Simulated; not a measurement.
# PH (triplet): PBE, revPBE, r2SCAN over a scan of the distance P1–H2, aug-cc-pVDZ, part 2 of 3

Gaussian basis; aug-cc-pVDZ, all electrons in the functionals. The steps go on from the part before.

## Step 15: revPBE, 1.428 Å

Input file in.yaml:

```yaml
crystal:
  periodic: [false, false, false]
  atoms:
    - {symbol: P, position_ang: [0.000000, 0.000000, 0.000000]}
    - {symbol: H, position_ang: [0.000000, 0.000000, 1.428200]}
basis:
  gaussian: {orbitals: aug-cc-pVDZ}
magnetization: {spin_polarized: true, initial_magnetization: 2}
hamiltonian: {xc: {name: revPBE}}
```

Launch:

```sh
dft run in.yaml --threads 1 --pin off --events-out ev --progress --plain --max-ram 2393MiB
```

What it wrote, cut to the lines that bear on the results:

```text
Functional definition: revPBE
  name "revPBE"
  cite "Zhang & Yang, Phys. Rev. Lett. 80, 890 (1998) doi:10.1103/PhysRevLett.80.890"
  cite "Perdew, Burke & Ernzerhof, Phys. Rev. Lett. 77, 3865 (1996) doi:10.1103/PhysRevLett.77.3865"
[...]
384 factors; their error is unknown
[...]
mean field -9301.30862051 eV, -341.8167871503 hartree, gradient 1.9e-5 eV, S^2 2.006753; 0 other end points of the search recorded, 0 dependent functions left out
reference -9301.30869145 eV, -341.8167897574 hartree; 9, 7 occupied and 27, 29 virtual orbitals, 384 factors
Total energy: -9301.30869145 eV, -341.8167897574 hartree
```

Run time: 0.94 s. Hardware: 1 thread of Intel Xeon at 2.50GHz, shared host.

From the report: ⟨S²⟩ of the determinant 2.007 (pure triplet: 2.00).

## Step 16: revPBE, 1.589 Å

Edit in.yaml of step 15 so:

```diff
@@ -4,3 +4,3 @@
     - {symbol: P, position_ang: [0.000000, 0.000000, 0.000000]}
-    - {symbol: H, position_ang: [0.000000, 0.000000, 1.428200]}
+    - {symbol: H, position_ang: [0.000000, 0.000000, 1.589000]}
 basis:
```

The command is unchanged.

What it wrote, cut to the lines that bear on the results:

```text
Functional definition: revPBE
  name "revPBE"
  cite "Zhang & Yang, Phys. Rev. Lett. 80, 890 (1998) doi:10.1103/PhysRevLett.80.890"
  cite "Perdew, Burke & Ernzerhof, Phys. Rev. Lett. 77, 3865 (1996) doi:10.1103/PhysRevLett.77.3865"
[...]
384 factors; their error is unknown
[...]
mean field -9301.18102601 eV, -341.8120981388 hartree, gradient 2.4e-6 eV, S^2 2.007284; 0 other end points of the search recorded, 0 dependent functions left out
reference -9301.18109860 eV, -341.8121008065 hartree; 9, 7 occupied and 27, 29 virtual orbitals, 384 factors
Total energy: -9301.18109860 eV, -341.8121008065 hartree
```

Run time: 0.61 s. Hardware: 1 thread of Intel Xeon at 2.50GHz, shared host.

From the report: ⟨S²⟩ of the determinant 2.007 (pure triplet: 2.00).

From 1.428 Å: +0.128 eV.

## Step 17: revPBE, 1.744 Å

Edit in.yaml of step 16 so:

```diff
@@ -4,3 +4,3 @@
     - {symbol: P, position_ang: [0.000000, 0.000000, 0.000000]}
-    - {symbol: H, position_ang: [0.000000, 0.000000, 1.589000]}
+    - {symbol: H, position_ang: [0.000000, 0.000000, 1.744000]}
 basis:
```

The command is unchanged.

What it wrote, cut to the lines that bear on the results:

```text
Functional definition: revPBE
  name "revPBE"
  cite "Zhang & Yang, Phys. Rev. Lett. 80, 890 (1998) doi:10.1103/PhysRevLett.80.890"
  cite "Perdew, Burke & Ernzerhof, Phys. Rev. Lett. 77, 3865 (1996) doi:10.1103/PhysRevLett.77.3865"
[...]
384 factors; their error is unknown
[...]
mean field -9300.81344316 eV, -341.7985897185 hartree, gradient 5.4e-5 eV, S^2 2.009077; 0 other end points of the search recorded, 0 dependent functions left out
reference -9300.81351670 eV, -341.7985924210 hartree; 9, 7 occupied and 27, 29 virtual orbitals, 384 factors
Total energy: -9300.81351670 eV, -341.7985924210 hartree
```

Run time: 1.1 s. Hardware: 1 thread of Intel Xeon at 2.50GHz, shared host.

From the report: ⟨S²⟩ of the determinant 2.009 (pure triplet: 2.00).

From 1.428 Å: +0.495 eV.

## Step 18: revPBE, 1.937 Å

Edit in.yaml of step 17 so:

```diff
@@ -4,3 +4,3 @@
     - {symbol: P, position_ang: [0.000000, 0.000000, 0.000000]}
-    - {symbol: H, position_ang: [0.000000, 0.000000, 1.744000]}
+    - {symbol: H, position_ang: [0.000000, 0.000000, 1.937000]}
 basis:
```

Launched as before.

What it wrote, cut to the lines that bear on the results:

```text
Functional definition: revPBE
  name "revPBE"
  cite "Zhang & Yang, Phys. Rev. Lett. 80, 890 (1998) doi:10.1103/PhysRevLett.80.890"
  cite "Perdew, Burke & Ernzerhof, Phys. Rev. Lett. 77, 3865 (1996) doi:10.1103/PhysRevLett.77.3865"
[...]
384 factors; their error is unknown
[...]
mean field -9300.23729116 eV, -341.7774165228 hartree, gradient 1.2e-5 eV, S^2 2.016406; 0 other end points of the search recorded, 0 dependent functions left out
reference -9300.23736536 eV, -341.7774192496 hartree; 9, 7 occupied and 27, 29 virtual orbitals, 384 factors
Total energy: -9300.23736536 eV, -341.7774192496 hartree
```

Wall time 1.1 s (1 thread of Intel Xeon at 2.50GHz, shared host).

From the report: ⟨S²⟩ of the determinant 2.016 (pure triplet: 2.00).

From 1.428 Å: +1.071 eV.

## Step 19: revPBE, 2.292 Å

Edit in.yaml of step 18 so:

```diff
@@ -4,3 +4,3 @@
     - {symbol: P, position_ang: [0.000000, 0.000000, 0.000000]}
-    - {symbol: H, position_ang: [0.000000, 0.000000, 1.937000]}
+    - {symbol: H, position_ang: [0.000000, 0.000000, 2.292000]}
 basis:
```

Launched as before.

What it wrote, cut to the lines that bear on the results:

```text
Functional definition: revPBE
  name "revPBE"
  cite "Zhang & Yang, Phys. Rev. Lett. 80, 890 (1998) doi:10.1103/PhysRevLett.80.890"
  cite "Perdew, Burke & Ernzerhof, Phys. Rev. Lett. 77, 3865 (1996) doi:10.1103/PhysRevLett.77.3865"
[...]
384 factors; their error is unknown
[...]
mean field -9299.21762621 eV, -341.7399445272 hartree, gradient 3.6e-5 eV, S^2 2.127649; 2 other end points of the search recorded, 0 dependent functions left out
reference -9299.21770176 eV, -341.7399473036 hartree; 9, 7 occupied and 27, 29 virtual orbitals, 384 factors
Total energy: -9299.21770176 eV, -341.7399473036 hartree
```

Wall time 1.1 s (1 thread of Intel Xeon at 2.50GHz, shared host).

From the report: ⟨S²⟩ of the determinant 2.128 (pure triplet: 2.00).

From 1.428 Å: +2.091 eV.

## Step 20: revPBE, 2.604 Å

Edit in.yaml of step 19 so:

```diff
@@ -4,3 +4,3 @@
     - {symbol: P, position_ang: [0.000000, 0.000000, 0.000000]}
-    - {symbol: H, position_ang: [0.000000, 0.000000, 2.292000]}
+    - {symbol: H, position_ang: [0.000000, 0.000000, 2.604000]}
 basis:
```

Same command.

What it wrote, cut to the lines that bear on the results:

```text
Functional definition: revPBE
  name "revPBE"
  cite "Zhang & Yang, Phys. Rev. Lett. 80, 890 (1998) doi:10.1103/PhysRevLett.80.890"
  cite "Perdew, Burke & Ernzerhof, Phys. Rev. Lett. 77, 3865 (1996) doi:10.1103/PhysRevLett.77.3865"
[...]
384 factors; their error is unknown
[...]
mean field -9298.63777553 eV, -341.7186354075 hartree, gradient 1.6e-5 eV, S^2 2.522091; 1 other end points of the search recorded, 0 dependent functions left out
reference -9298.63785475 eV, -341.7186383190 hartree; 9, 7 occupied and 27, 29 virtual orbitals, 384 factors
Total energy: -9298.63785475 eV, -341.7186383190 hartree
```

Run time: 1.4 s. Hardware: 1 thread of Intel Xeon at 2.50GHz, shared host.

From the report: ⟨S²⟩ of the determinant 2.522 (pure triplet: 2.00). The determinant is far from a pure spin state, so its energy mixes those of several spin states (harmless only where they are near-degenerate, as at dissociation).

From 1.428 Å: +2.671 eV.

## Step 21: revPBE, 3.193 Å

Edit in.yaml of step 20 so:

```diff
@@ -4,3 +4,3 @@
     - {symbol: P, position_ang: [0.000000, 0.000000, 0.000000]}
-    - {symbol: H, position_ang: [0.000000, 0.000000, 2.604000]}
+    - {symbol: H, position_ang: [0.000000, 0.000000, 3.193000]}
 basis:
```

Same command.

What it wrote, cut to the lines that bear on the results:

```text
Functional definition: revPBE
  name "revPBE"
  cite "Zhang & Yang, Phys. Rev. Lett. 80, 890 (1998) doi:10.1103/PhysRevLett.80.890"
  cite "Perdew, Burke & Ernzerhof, Phys. Rev. Lett. 77, 3865 (1996) doi:10.1103/PhysRevLett.77.3865"
[...]
384 factors; their error is unknown
[...]
mean field -9298.27768647 eV, -341.7054023790 hartree, gradient 2.8e-5 eV, S^2 2.916541; 3 other end points of the search recorded, 0 dependent functions left out
reference -9298.27777347 eV, -341.7054055758 hartree; 9, 7 occupied and 27, 29 virtual orbitals, 384 factors
Total energy: -9298.27777347 eV, -341.7054055758 hartree
```

Wall time 3 s (1 thread of Intel Xeon at 2.50GHz, shared host).

From the report: ⟨S²⟩ of the determinant 2.917 (pure triplet: 2.00). The determinant is far from a pure spin state, so its energy mixes those of several spin states (harmless only where they are near-degenerate, as at dissociation).

From 1.428 Å: +3.031 eV.

## Step 22: revPBE, 3.818 Å

Edit in.yaml of step 21 so:

```diff
@@ -4,3 +4,3 @@
     - {symbol: P, position_ang: [0.000000, 0.000000, 0.000000]}
-    - {symbol: H, position_ang: [0.000000, 0.000000, 3.193000]}
+    - {symbol: H, position_ang: [0.000000, 0.000000, 3.818000]}
 basis:
```

Same command.

What it wrote, cut to the lines that bear on the results:

```text
Functional definition: revPBE
  name "revPBE"
  cite "Zhang & Yang, Phys. Rev. Lett. 80, 890 (1998) doi:10.1103/PhysRevLett.80.890"
  cite "Perdew, Burke & Ernzerhof, Phys. Rev. Lett. 77, 3865 (1996) doi:10.1103/PhysRevLett.77.3865"
[...]
384 factors; their error is unknown
[...]
mean field -9298.21265007 eV, -341.7030123351 hartree, gradient 2.2e-5 eV, S^2 2.986767; 0 other end points of the search recorded, 0 dependent functions left out
reference -9298.21274481 eV, -341.7030158168 hartree; 9, 7 occupied and 27, 29 virtual orbitals, 384 factors
Total energy: -9298.21274481 eV, -341.7030158168 hartree
```

Run time: 1.4 s. Hardware: 1 thread of Intel Xeon at 2.50GHz, shared host.

From the report: ⟨S²⟩ of the determinant 2.987 (pure triplet: 2.00). The determinant is far from a pure spin state, so its energy mixes those of several spin states (harmless only where they are near-degenerate, as at dissociation).

From 1.428 Å: +3.096 eV.

## Step 23: revPBE, 4.777 Å

Edit in.yaml of step 22 so:

```diff
@@ -4,3 +4,3 @@
     - {symbol: P, position_ang: [0.000000, 0.000000, 0.000000]}
-    - {symbol: H, position_ang: [0.000000, 0.000000, 3.818000]}
+    - {symbol: H, position_ang: [0.000000, 0.000000, 4.777000]}
 basis:
```

Launched as before.

What it wrote, cut to the lines that bear on the results:

```text
Functional definition: revPBE
  name "revPBE"
  cite "Zhang & Yang, Phys. Rev. Lett. 80, 890 (1998) doi:10.1103/PhysRevLett.80.890"
  cite "Perdew, Burke & Ernzerhof, Phys. Rev. Lett. 77, 3865 (1996) doi:10.1103/PhysRevLett.77.3865"
[...]
384 factors; their error is unknown
[...]
mean field -9298.19892872 eV, -341.7025080848 hartree, gradient 7.0e-5 eV, S^2 2.999482; 0 other end points of the search recorded, 0 dependent functions left out
reference -9298.19903408 eV, -341.7025119569 hartree; 9, 7 occupied and 27, 29 virtual orbitals, 384 factors
Total energy: -9298.19903408 eV, -341.7025119569 hartree
```

Run time: 1.3 s. Hardware: 1 thread of Intel Xeon at 2.50GHz, shared host.

From the report: ⟨S²⟩ of the determinant 2.999 (pure triplet: 2.00). The determinant is far from a pure spin state, so its energy mixes those of several spin states (harmless only where they are near-degenerate, as at dissociation).

From 1.428 Å: +3.110 eV.

## Step 24: r2SCAN, 1.148 Å

Input file in.yaml:

```yaml
crystal:
  periodic: [false, false, false]
  atoms:
    - {symbol: P, position_ang: [0.000000, 0.000000, 0.000000]}
    - {symbol: H, position_ang: [0.000000, 0.000000, 1.148000]}
basis:
  gaussian: {orbitals: aug-cc-pVDZ}
magnetization: {spin_polarized: true, initial_magnetization: 2}
hamiltonian: {xc: {name: r2SCAN}}
output: {forces: true}
```

Same command.

What it wrote, cut to the lines that bear on the results:

```text
Functional definition: r2SCAN
  name "r2SCAN"
  cite "Furness, Kaplan, Ning, Perdew & Sun, J. Phys. Chem. Lett. 11, 8208 (2020) doi:10.1021/acs.jpclett.0c02405"
  cite "Furness, Kaplan, Ning, Perdew & Sun, J. Phys. Chem. Lett. 11, 9248 (2020) doi:10.1021/acs.jpclett.0c03077"
  parent r2scan
[...]
384 factors; their error is unknown
[...]
mean field -9300.86466315 eV, -341.8004720183 hartree, gradient 3.3e-5 eV, S^2 2.011479; 0 other end points of the search recorded, 0 dependent functions left out
[...]
reference -9300.86468626 eV, -341.8004728675 hartree; 9, 7 occupied and 27, 29 virtual orbitals, 384 factors
Total energy: -9300.86468626 eV, -341.8004728675 hartree
Atom 0 at     0.000000     0.000000     0.000000 Å, force     0.000000    -0.000000   -12.211098 eV/Å
Atom 1 at     0.000000     0.000000     1.148000 Å, force    -0.000000     0.000000    12.211098 eV/Å
Dipole moment:     0.000000     0.000000     0.172775 e Å
```

It took 2.2 s on 1 thread of Intel Xeon at 2.50GHz, shared host.

From the report: ⟨S²⟩ of the determinant 2.011 (pure triplet: 2.00).

## Step 25: r2SCAN, 1.303 Å

Edit in.yaml of step 24 so:

```diff
@@ -4,3 +4,3 @@
     - {symbol: P, position_ang: [0.000000, 0.000000, 0.000000]}
-    - {symbol: H, position_ang: [0.000000, 0.000000, 1.148000]}
+    - {symbol: H, position_ang: [0.000000, 0.000000, 1.303000]}
 basis:
```

Same command.

What it wrote, cut to the lines that bear on the results:

```text
Functional definition: r2SCAN
  name "r2SCAN"
  cite "Furness, Kaplan, Ning, Perdew & Sun, J. Phys. Chem. Lett. 11, 8208 (2020) doi:10.1021/acs.jpclett.0c02405"
  cite "Furness, Kaplan, Ning, Perdew & Sun, J. Phys. Chem. Lett. 11, 9248 (2020) doi:10.1021/acs.jpclett.0c03077"
  parent r2scan
[...]
384 factors; their error is unknown
[...]
mean field -9302.03748597 eV, -341.8435724619 hartree, gradient 5.2e-5 eV, S^2 2.011476; 0 other end points of the search recorded, 0 dependent functions left out
[...]
reference -9302.03751002 eV, -341.8435733457 hartree; 9, 7 occupied and 27, 29 virtual orbitals, 384 factors
Total energy: -9302.03751002 eV, -341.8435733457 hartree
Atom 0 at     0.000000     0.000000     0.000000 Å, force     0.000000     0.000000    -3.854406 eV/Å
Atom 1 at     0.000000     0.000000     1.303000 Å, force    -0.000000     0.000000     3.854406 eV/Å
Dipole moment:    -0.000000    -0.000000     0.139194 e Å
```

Wall time 2.4 s (1 thread of Intel Xeon at 2.50GHz, shared host).

From the report: ⟨S²⟩ of the determinant 2.011 (pure triplet: 2.00).

## Step 26: r2SCAN, 1.428 Å

Input file in.yaml:

```yaml
crystal:
  periodic: [false, false, false]
  atoms:
    - {symbol: P, position_ang: [0.000000, 0.000000, 0.000000]}
    - {symbol: H, position_ang: [0.000000, 0.000000, 1.428200]}
basis:
  gaussian: {orbitals: aug-cc-pVDZ}
magnetization: {spin_polarized: true, initial_magnetization: 2}
hamiltonian: {xc: {name: r2SCAN}}
```

The command is unchanged.

What it wrote, cut to the lines that bear on the results:

```text
Functional definition: r2SCAN
  name "r2SCAN"
  cite "Furness, Kaplan, Ning, Perdew & Sun, J. Phys. Chem. Lett. 11, 8208 (2020) doi:10.1021/acs.jpclett.0c02405"
  cite "Furness, Kaplan, Ning, Perdew & Sun, J. Phys. Chem. Lett. 11, 9248 (2020) doi:10.1021/acs.jpclett.0c03077"
  parent r2scan
[...]
384 factors; their error is unknown
[...]
mean field -9302.27349044 eV, -341.8522454661 hartree, gradient 7.8e-5 eV, S^2 2.011554; 0 other end points of the search recorded, 0 dependent functions left out
reference -9302.27351579 eV, -341.8522463979 hartree; 9, 7 occupied and 27, 29 virtual orbitals, 384 factors
Total energy: -9302.27351579 eV, -341.8522463979 hartree
```

Run time: 2 s. Hardware: 1 thread of Intel Xeon at 2.50GHz, shared host.

From the report: ⟨S²⟩ of the determinant 2.012 (pure triplet: 2.00).

(Continued in part 3 of 3.)
